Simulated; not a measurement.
# CHB (triplet): one geometry, many settings at a displaced geometry (v2)

Aim: run CHB (triplet) at one geometry under a spread of methods and options, and see what each costs and gives.

The runs use an electronic-structure code, Gaussian basis; the settings change from run to run.

21 further runs of the same task are left out: 7 that didn't finish, 14 set aside as unsound or not needed. Runs told in other sessions of the task aren't counted.

**1. What is computed**

The geometry is a PBE0/def2-TZVP stationary point (not a proven minimum) with its atoms shifted at random (size 0.100 Å).

3 atoms, charge 0, spin multiplicity 3.

Atoms are counted from 1 here; the program's logs count them from 0.

Bond lengths: B1–C2 1.352 Å, C2–H3 1.082 Å. Angles: B1–C2–H3 168.7°.

**2. BCCD(T) on UHF/6-31G**

The input, in.yaml:

```yaml
crystal:
  periodic: [false, false, false]
  atoms:
    - {symbol: B, position_ang: [0.084376, 0.005225, 1.254198]}
    - {symbol: C, position_ang: [-0.080498, 0.013599, -0.087608]}
    - {symbol: H, position_ang: [-0.003878, -0.018825, -1.166590]}
basis:
  gaussian: {orbitals: 6-31G}
magnetization: {spin_polarized: true, initial_magnetization: 2}
correlation: {method: bccd_t, electrons: all, diis_vectors: 12}
output: {forces: true}
```

The run is started by

```bash
dft run in.yaml --threads 1 --pin off --events-out ev --progress --plain --max-ram 2393MiB
```

What it wrote (excerpt; [...] marks lines left out):

```text
Functional definition: HF
  name "HF"
  cite "Fock, Z. Phys. 61, 126 (1930) doi:10.1007/BF01340294"
  parent pbe
[...]
285 factors; integrals over basis functions are off by at most 2.4e-4 eV
[...]
mean field -1712.51195360 eV, -62.9336535125 hartree, gradient 2.4e-6 eV, S^2 2.090779; 11 other end points of the search recorded, 0 dependent functions left out
determinant -1712.51195360 eV, -62.9336535125 hartree, with singles and doubles -1715.96248844 eV, -63.0604583290 hartree
determinant -1712.49841435 eV, -62.9331559544 hartree, with singles and doubles -1715.95050753 eV, -63.0600180386 hartree
determinant -1711.46963232 eV, -62.8953489118 hartree, with singles and doubles -1714.50730365 eV, -63.0069812745 hartree
determinant -1712.51195360 eV, -62.9336535125 hartree, with singles and doubles -1715.96591250 eV, -63.0605841610 hartree
determinant -1712.49841435 eV, -62.9331559544 hartree, with singles and doubles -1715.95353295 eV, -63.0601292209 hartree
reference -1712.51195360 eV, -62.9336535125 hartree; 7, 5 occupied and 13, 15 virtual orbitals, 285 factors
second order -2.82934545 eV of doubles, -0.00000000 eV of singles
cycle   1  -3.44621689 eV  change    7.7e-3 eV  update   1.4e-2
[...]
cycle   6  -3.44220916 eV  change   -4.6e-9 eV  update   3.6e-9
perturbative correction -0.12065556 eV, -0.0044340102 hartree
[...]
Total energy: -1716.07481832 eV, -63.0645863761 hartree
Atom 0 at     0.084376     0.005225     1.254198 Å, force     0.161316     0.005582     2.134815 eV/Å
Atom 1 at    -0.080498     0.013599    -0.087608 Å, force    -0.033658    -0.029962    -2.163801 eV/Å
Atom 2 at    -0.003878    -0.018825    -1.166590 Å, force    -0.127658     0.024381     0.028986 eV/Å
Dipole moment:     0.028401    -0.007640    -0.138655 e Å
```

It took 2.6 s on 1 thread of Arm Neoverse V1, shared host.

From the report: ⟨S²⟩ of the determinant 2.091 (pure triplet: 2.00); correlation -3.5629 eV; largest double amplitude 0.12.

**3. BCCD on UHF/def2-SVP**

in.yaml, as its differences from that of step 2:

```diff
@@ -7,5 +7,5 @@
 basis:
-  gaussian: {orbitals: 6-31G}
+  gaussian: {orbitals: def2-SVP, point_charges: [{charge: -1.00, position_ang: [3.159, 0.326, 0.305]}]}
 magnetization: {spin_polarized: true, initial_magnetization: 2}
-correlation: {method: bccd_t, electrons: all, diis_vectors: 12}
+correlation: {method: bccd, electrons: valence}
 output: {forces: true}
```

Same command.

What it wrote (excerpt; [...] marks lines left out):

```text
Functional definition: HF
  name "HF"
  cite "Fock, Z. Phys. 61, 126 (1930) doi:10.1007/BF01340294"
  parent pbe
[...]
345 factors; integrals over basis functions are off by at most 9.3e-4 eV
[...]
mean field -1711.94268853 eV, -62.9127334072 hartree, gradient 2.4e-6 eV, S^2 2.068713; 9 other end points of the search recorded, 0 dependent functions left out
determinant -1711.94268853 eV, -62.9127334072 hartree, with singles and doubles -1716.79873123 eV, -63.0911896846 hartree
determinant -1711.68588169 eV, -62.9032959297 hartree, with singles and doubles -1716.55063402 eV, -63.0820722804 hartree
determinant -1711.12368348 eV, -62.8826355268 hartree, with singles and doubles -1715.68566718 eV, -63.0502853354 hartree
determinant -1711.94268853 eV, -62.9127334072 hartree, with singles and doubles -1716.80135382 eV, -63.0912860631 hartree
determinant -1711.68588169 eV, -62.9032959297 hartree, with singles and doubles -1716.55290714 eV, -63.0821558160 hartree
2 core orbitals not correlated: weight in the atoms' cores, before any rotation towards them, 1.000 or more for the frozen orbitals, at most 0.000 for the correlated occupied ones
reference -1711.94268853 eV, -62.9127334072 hartree; 5, 3 occupied and 26, 28 virtual orbitals, 345 factors
second order -4.17878311 eV of doubles, -0.00000000 eV of singles
cycle   1  -4.84743638 eV  change    1.1e-2 eV  update   1.0e-2
[...]
cycle  25  -4.84621849 eV  change    1.1e-7 eV  update   1.2e-7
[...]
Total energy: -1716.78890702 eV, -63.0908286518 hartree
Atom 0 at     0.084376     0.005225     1.254198 Å, force     0.204871     0.027708     1.114458 eV/Å
Atom 1 at    -0.080498     0.013599    -0.087608 Å, force     0.128370    -0.031222    -1.223360 eV/Å
Atom 2 at    -0.003878    -0.018825    -1.166590 Å, force    -0.128686     0.024471     0.064213 eV/Å
Dipole moment:     0.189689     0.009990    -0.128645 e Å
```

It took 3.4 s on 1 thread of Arm Neoverse V1, shared host.

From the report: ⟨S²⟩ of the determinant 2.069 (pure triplet: 2.00); correlation -4.8462 eV; largest double amplitude 0.10.

**4. CCSD/STO-3G**

The input, in.yaml:

```yaml
crystal:
  periodic: [false, false, false]
  atoms:
    - {symbol: B, position_ang: [0.084376, 0.005225, 1.254198]}
    - {symbol: C, position_ang: [-0.080498, 0.013599, -0.087608]}
    - {symbol: H, position_ang: [-0.003878, -0.018825, -1.166590]}
basis:
  gaussian: {orbitals: STO-3G}
magnetization: {spin_polarized: false, initial_magnetization: 2}
hamiltonian: {xc: {name: PBE0}}
correlation: {method: ccsd, electrons: valence}
```

The command is unchanged.

What it wrote (excerpt; [...] marks lines left out):

```text
Functional definition: PBE0
  name "PBE0"
  cite "Adamo & Barone, J. Chem. Phys. 110, 6158 (1999) doi:10.1063/1.478522"
  cite "Perdew, Burke & Ernzerhof, Phys. Rev. Lett. 77, 3865 (1996) doi:10.1103/PhysRevLett.77.3865"
  parent pbe
[...]
139 factors; integrals over basis functions are off by at most 6.9e-5 eV
[...]
a density is far from that of the atoms, so the factors are made again for it
144 factors; integrals over basis functions are off by at most 1.6e-5 eV
[...]
mean field -1698.70544340 eV, -62.4262736211 hartree, gradient 2.7e-6 eV, S^2 2.000000; 3 other end points of the search recorded, 0 dependent functions left out
[...]
2 core orbitals not correlated: weight in the atoms' cores, before any rotation towards them, 1.000 or more for the frozen orbitals, at most 0.000 for the correlated occupied ones
reference -1690.24887400 eV, -62.1155004277 hartree; 5, 3 occupied and 4, 6 virtual orbitals, 144 factors
second order -2.40896682 eV of doubles, -0.05445570 eV of singles
cycle   1  -2.75588277 eV  change   -2.9e-1 eV  update   7.3e-2
[...]
cycle  13  -3.05959757 eV  change   -6.3e-6 eV  update   7.3e-6
WARN: the results are in doubt because among natural orbitals full CI differs from the method by -0.108 eV
Total energy: -1693.30847157 eV, -62.2279385645 hartree
In doubt: among natural orbitals full CI differs from the method by -0.108 eV
```

Run time: 1.8 s. Hardware: 1 thread of Arm Neoverse V1, shared host.

From the report: correlation -3.0596 eV; T1 0.019; largest double amplitude 0.16. The orbitals are Kohn-Sham ones, so correlation energy and T1 don't compare with those on Hartree-Fock orbitals. Mind the lines of doubt at the end of the log.

**5. CISD/6-31G**

in.yaml, as its differences from that of step 4:

```diff
@@ -7,5 +7,5 @@
 basis:
-  gaussian: {orbitals: STO-3G}
+  gaussian: {orbitals: 6-31G}
 magnetization: {spin_polarized: false, initial_magnetization: 2}
-hamiltonian: {xc: {name: PBE0}}
-correlation: {method: ccsd, electrons: valence}
+correlation: {active_space: {ras: {orbitals: [3, 2, 13], electrons: 8, max_holes: 2, max_particles: 2}, fixed_orbitals: true}}
+output: {forces: true}
```

Launched as before.

What it wrote (excerpt; [...] marks lines left out):

```text
Functional definition: HF
  name "HF"
  cite "Fock, Z. Phys. 61, 126 (1930) doi:10.1007/BF01340294"
  parent pbe
[...]
285 factors; integrals over basis functions are off by at most 2.4e-4 eV
[...]
mean field -1712.40934284 eV, -62.9298826365 hartree, gradient 2.3e-6 eV, S^2 2.000000; 9 other end points of the search recorded, 0 dependent functions left out
reference -1712.40934284 eV, -62.9298826365 hartree; 7, 5 occupied and 13, 15 virtual orbitals, 285 factors
state -1715.74560070 eV, -63.0524878515 hartree
[...]
Total energy: -1715.74560070 eV, -63.0524878515 hartree
Atom 0 at     0.084376     0.005225     1.254198 Å, force     0.086959     0.011805     1.675674 eV/Å
Atom 1 at    -0.080498     0.013599    -0.087608 Å, force     0.074742    -0.045327    -1.869866 eV/Å
Atom 2 at    -0.003878    -0.018825    -1.166590 Å, force    -0.161701     0.033521     0.194192 eV/Å
Dipole moment:     0.032401    -0.008159    -0.124939 e Å
```

It took 0.6 s on 1 thread of Arm Neoverse V1, shared host.

From the report: 7,600 determinants.

**6. CASSCF(4,3)/6-31G**

in.yaml, as its differences from that of step 5:

```diff
@@ -9,3 +9,2 @@
 magnetization: {spin_polarized: false, initial_magnetization: 2}
-correlation: {active_space: {ras: {orbitals: [3, 2, 13], electrons: 8, max_holes: 2, max_particles: 2}, fixed_orbitals: true}}
-output: {forces: true}
+correlation: {active_space: {window: {electrons: 4, orbitals: 3}}}
```

Launched as before.

What it wrote:

```text
Functional definition: HF
  name "HF"
  cite "Fock, Z. Phys. 61, 126 (1930) doi:10.1007/BF01340294"
  parent pbe
  exchange = exact_x
  correlation = 0
285 factors; integrals over basis functions are off by at most 2.4e-4 eV
mean field evaluation 1: about -1710.8718 eV, gradient 1.4e1 eV
mean field evaluation 2: about -1710.8760 eV, gradient 1.4e1 eV
mean field evaluation 4: about -1712.3198 eV, gradient 2.9e0 eV
mean field evaluation 8: about -1712.4092 eV, gradient 4.3e-2 eV
mean field evaluation 16: about -1711.3154 eV, gradient 2.3e-1 eV
mean field evaluation 32: about -1712.3982 eV, gradient 7.0e-2 eV
mean field evaluation 64: about -1712.3976 eV, gradient 8.0e-2 eV
mean field -1712.40934284 eV, -62.9298826365 hartree, gradient 2.3e-6 eV, S^2 2.000000; 9 other end points of the search recorded, 0 dependent functions left out
reference -1712.40934284 eV, -62.9298826365 hartree; 7, 5 occupied and 13, 15 virtual orbitals, 285 factors
state -1712.40934284 eV, -62.9298826365 hartree
Total energy: -1712.40934284 eV, -62.9298826365 hartree
```

Run time: 0.33 s. Hardware: 1 thread of Arm Neoverse V1, shared host.

From the report: 9 determinants; active occupations 2.00, 1.00, 1.00. With so small a space the active step adds no correlation: the energy is the mean field's.

**7. BCCD/aug-cc-pVDZ**

in.yaml, as its differences from that of step 6:

```diff
@@ -7,4 +7,6 @@
 basis:
-  gaussian: {orbitals: 6-31G}
+  gaussian: {orbitals: aug-cc-pVDZ}
 magnetization: {spin_polarized: false, initial_magnetization: 2}
-correlation: {active_space: {window: {electrons: 4, orbitals: 3}}}
+hamiltonian: {xc: {name: B3LYP}}
+correlation: {method: bccd, electrons: valence}
+scf: {omitted_lower_state_checks: [cluster_reference]}
```

Same command.

What it wrote (excerpt; [...] marks lines left out):

```text
Functional definition: B3LYP
  name "B3LYP"
  cite "Stephens, Devlin, Chabalowski & Frisch, J. Phys. Chem. 98, 11623 (1994) doi:10.1021/j100096a001"
  cite "Becke, Phys. Rev. A 38, 3098 (1988) doi:10.1103/PhysRevA.38.3098"
  cite "Lee, Yang & Parr, Phys. Rev. B 37, 785 (1988) doi:10.1103/PhysRevB.37.785"
  cite "Vosko, Wilk & Nusair, Can. J. Phys. 58, 1200 (1980) doi:10.1139/p80-159"
[...]
553 factors; integrals over basis functions are off by at most 1.2e-3 eV
[...]
mean field -1723.74465404 eV, -63.3464476399 hartree, gradient 9.7e-6 eV, S^2 2.000000; 5 other end points of the search recorded, 0 dependent functions left out
2 core orbitals not correlated: weight in the atoms' cores, before any rotation towards them, 1.000 or more for the frozen orbitals, at most 0.000 for the correlated occupied ones
reference -1712.96545602 eV, -62.9503194190 hartree; 5, 3 occupied and 48, 50 virtual orbitals, 553 factors
second order -4.64394041 eV of doubles, -0.20831377 eV of singles
cycle   1  -5.12434108 eV  change   -2.8e-1 eV  update   5.6e-2
[...]
cycle  15  -5.31158580 eV  change    1.7e-6 eV  update   6.1e-6
Total energy: -1718.27704182 eV, -63.1455165969 hartree
Checks for a lower state left out: cluster_reference
```

It took 4.6 s on 1 thread of Arm Neoverse V1, shared host.

From the report: correlation -5.3116 eV; largest double amplitude 0.05.

**8. CCSDT(Q) on ROHF/6-31G**

The input, in.yaml:

```yaml
crystal:
  periodic: [false, false, false]
  atoms:
    - {symbol: B, position_ang: [0.084376, 0.005225, 1.254198]}
    - {symbol: C, position_ang: [-0.080498, 0.013599, -0.087608]}
    - {symbol: H, position_ang: [-0.003878, -0.018825, -1.166590]}
basis:
  gaussian: {orbitals: 6-31G}
magnetization: {spin_polarized: false, initial_magnetization: 2}
correlation: {method: ccsdt_q, electrons: outside_noble_gas}
scf: {lower_state_search: off}
```

The command is unchanged.

What it wrote (excerpt; [...] marks lines left out):

```text
Functional definition: HF
  name "HF"
  cite "Fock, Z. Phys. 61, 126 (1930) doi:10.1007/BF01340294"
  parent pbe
[...]
440 factors; integrals over basis functions are off by at most 1.1e-7 eV
[...]
mean field -1712.40937754 eV, -62.9298839117 hartree, gradient 2.3e-6 eV, S^2 2.000000; 0 other end points of the search recorded, 0 dependent functions left out
2 core orbitals not correlated: weight in the atoms' cores, before any rotation towards them, 1.000 or more for the frozen orbitals, at most 0.000 for the correlated occupied ones
reference -1712.40937754 eV, -62.9298839117 hartree; 5, 3 occupied and 13, 15 virtual orbitals, 440 factors
second order -2.90323314 eV of doubles, -0.02413360 eV of singles
cycle   1  -3.23433488 eV  change   -3.1e-1 eV  update   7.3e-2
[...]
cycle  22  -3.63206631 eV  change    2.4e-7 eV  update   2.2e-7
perturbative correction -0.00934809 eV, -0.0003435361 hartree
Total energy: -1716.05079194 eV, -63.0637034227 hartree
Checks for a lower state left out: stability, starts, cluster_reference, orbital_swaps, neighbouring_geometries, increment
```

It took 2.2 s on 1 thread of Arm Neoverse V1, shared host.

From the report: correlation -3.6414 eV; T1 0.024; largest double amplitude 0.13.

**9. MP2 on ROHF/6-31++G****

in.yaml, as its differences from that of step 8:

```diff
@@ -7,5 +7,5 @@
 basis:
-  gaussian: {orbitals: 6-31G}
+  gaussian: {orbitals: "6-31++G**"}
 magnetization: {spin_polarized: false, initial_magnetization: 2}
-correlation: {method: ccsdt_q, electrons: outside_noble_gas}
+correlation: {method: mp2, electrons: all}
 scf: {lower_state_search: off}
```

Launched as before.

What it wrote:

```text
Functional definition: HF
  name "HF"
  cite "Fock, Z. Phys. 61, 126 (1930) doi:10.1007/BF01340294"
  parent pbe
  exchange = exact_x
  correlation = 0
these checks for a lower state are left out or cut short: stability, starts, cluster_reference, orbital_swaps, neighbouring_geometries, increment
391 factors; integrals over basis functions are off by at most 1.1e-3 eV
mean field evaluation 1: about -1711.0465 eV, gradient 1.9e1 eV
mean field evaluation 2: about -1711.0518 eV, gradient 1.9e1 eV
mean field evaluation 4: about -1712.9835 eV, gradient 3.3e0 eV
mean field evaluation 8: about -1713.0933 eV, gradient 1.5e-1 eV
mean field -1713.09395488 eV, -62.9550416650 hartree, gradient 2.2e-6 eV, S^2 2.000000; 0 other end points of the search recorded, 0 dependent functions left out
reference -1713.09395488 eV, -62.9550416650 hartree; 7, 5 occupied and 37, 39 virtual orbitals, 391 factors
second order -4.66194998 eV of doubles, -0.04712720 eV of singles
Total energy: -1717.80303207 eV, -63.1280970598 hartree
Checks for a lower state left out: stability, starts, cluster_reference, orbital_swaps, neighbouring_geometries, increment
```

Run time: 0.21 s. Hardware: 1 thread of Arm Neoverse V1, shared host.

**10. CCSD on ROHF/6-31G**

in.yaml, as its differences from that of step 9:

```diff
@@ -7,5 +7,4 @@
 basis:
-  gaussian: {orbitals: "6-31++G**"}
+  gaussian: {orbitals: 6-31G, point_charges: [{charge: 0.50, position_ang: [3.866, -0.247, 0.935]}]}
 magnetization: {spin_polarized: false, initial_magnetization: 2}
-correlation: {method: mp2, electrons: all}
-scf: {lower_state_search: off}
+correlation: {method: ccsd, electrons: valence}
```

Same command.

What it wrote (excerpt; [...] marks lines left out):

```text
Functional definition: HF
  name "HF"
  cite "Fock, Z. Phys. 61, 126 (1930) doi:10.1007/BF01340294"
  parent pbe
[...]
285 factors; integrals over basis functions are off by at most 2.4e-4 eV
[...]
mean field -1712.46902169 eV, -62.9320757939 hartree, gradient 9.5e-7 eV, S^2 2.000000; 10 other end points of the search recorded, 0 dependent functions left out
[...]
determinant -1712.46902169 eV, -62.9320757939 hartree, with singles and doubles -1715.97625513 eV, -63.0609642455 hartree
determinant -1712.38130980 eV, -62.9288524416 hartree, with singles and doubles -1715.88282606 eV, -63.0575307907 hartree
determinant -1711.37350804 eV, -62.8918164099 hartree, with singles and doubles -1714.48413734 eV, -63.0061299280 hartree
determinant -1711.34872793 eV, -62.8909057577 hartree, with singles and doubles -1714.60534793 eV, -63.0105843352 hartree
determinant -1712.46902169 eV, -62.9320757939 hartree, with singles and doubles -1715.97838904 eV, -63.0610426652 hartree
determinant -1712.38130980 eV, -62.9288524416 hartree, with singles and doubles -1715.88480641 eV, -63.0576035670 hartree
2 core orbitals not correlated: weight in the atoms' cores, before any rotation towards them, 1.000 or more for the frozen orbitals, at most 0.000 for the correlated occupied ones
reference -1712.46902169 eV, -62.9320757939 hartree; 5, 3 occupied and 13, 15 virtual orbitals, 285 factors
second order -2.91568731 eV of doubles, -0.02451254 eV of singles
cycle   1  -3.50936828 eV  change   -9.4e-7 eV  update   2.2e-6
Total energy: -1715.97838997 eV, -63.0610426995 hartree
```

Run time: 0.61 s. Hardware: 1 thread of Arm Neoverse V1, shared host.

From the report: correlation -3.5094 eV; T1 0.025; largest double amplitude 0.12.

**11. The runs in one table**

Where basis and cores are those of an earlier FCI/6-31G run (-1716.0518 eV), and the records show the same count of frozen orbitals and kind of state, the miss against it is given; a blank cell means that this couldn't be shown. † marks a result that the program doubts.

```csv
level,correlated,functions,energy (eV),from FCI (meV),time
BCCD(T) on UHF/6-31G,all,20,-1716.0748,,2.6 s
BCCD on UHF/def2-SVP (beside a point charge),valence,33,-1716.7889,,3.4 s
CCSD/STO-3G (on PBE0 orbitals) †,valence,11,-1693.3085,,1.8 s
CISD/6-31G,valence,20,-1715.7456,,0.6 s
"CASSCF(4,3)/6-31G",,20,-1712.4093,3642.4,0.33 s
BCCD/aug-cc-pVDZ (on B3LYP orbitals),valence,55,-1718.2770,,4.6 s
CCSDT(Q) on ROHF/6-31G,outside noble gas,20,-1716.0508,1.0,2.2 s
MP2 on ROHF/6-31++G**,all,44,-1717.8030,,0.21 s
CCSD on ROHF/6-31G (beside a point charge),valence,20,-1715.9784,,0.61 s
```

**12. Summary of results**

| quantity | value |
| --- | --- |
| runs | 9 |
| quickest | MP2 on ROHF/6-31++G**, 0.21 s |
| slowest | BCCD/aug-cc-pVDZ (on B3LYP orbitals), 4.6 s |

What this shows: Total energies in different bases, with other cores or another treatment of relativity can't be set against each other. BCCD/aug-cc-pVDZ (on B3LYP orbitals) took 22 times as long as MP2 on ROHF/6-31++G**; the jobs differ in more than the method. Hartree-Fock, CASSCF and CASCI lack dynamic correlation by design.
